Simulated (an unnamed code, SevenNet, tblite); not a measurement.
## Lattice parameter a of wurtzite InN: levels of theory against measurement

Reference value: 3.537 Å (measured, room temperature, no zero-point or thermal correction, sources range from 3.533 to 3.545; as tabulated in Lucero et al. (2012), arXiv:1111.4515).

```csv
level (code),value (Å),difference (%)
GFN2-xTB (tblite),3.417,-3.39
SevenNet-0 (SevenNet),3.577,+1.13
LDA (unnamed code),3.503,-0.96
PBE (unnamed code),3.580,+1.22
PBE+SOC (unnamed code),3.579,+1.19
PBEsol (unnamed code),3.537,0.00
PBE-D3(BJ) (unnamed code),3.555,+0.51
PBE-D4 (unnamed code),3.550,+0.37
rVV10 (unnamed code),3.596,+1.67
r²SCAN (unnamed code),3.547,+0.28
r²SCAN+SOC (unnamed code),3.547,+0.28
PBE0 (unnamed code),3.536,-0.03
```

The reference is not for a static lattice or low temperature, so close values are not ranked against it. Off by more than 1.25 % (a bound picked here): GFN2-xTB (-3.39 %), rVV10 (+1.67 %).

The reference has no zero-point or thermal correction, while the calculations are for a static lattice, so the differences are not the levels' errors alone. A static lattice is as a rule a little smaller than the measured one.  GFN2-xTB: the method was fitted mainly to molecules. GFN2-xTB: the run uses a supercell at the zone centre in place of a k mesh. Cutoffs and k meshes differ between the levels. The unnamed code's density-functional and Hartree–Fock values are scalar-relativistic unless marked +SOC, with PAW data made under PBE.

Machine-learned potentials (SevenNet-0) are trained on DFT data, which may include these solids.

Differences are worked out from the printed values.

The unnamed code is a first-principles code.
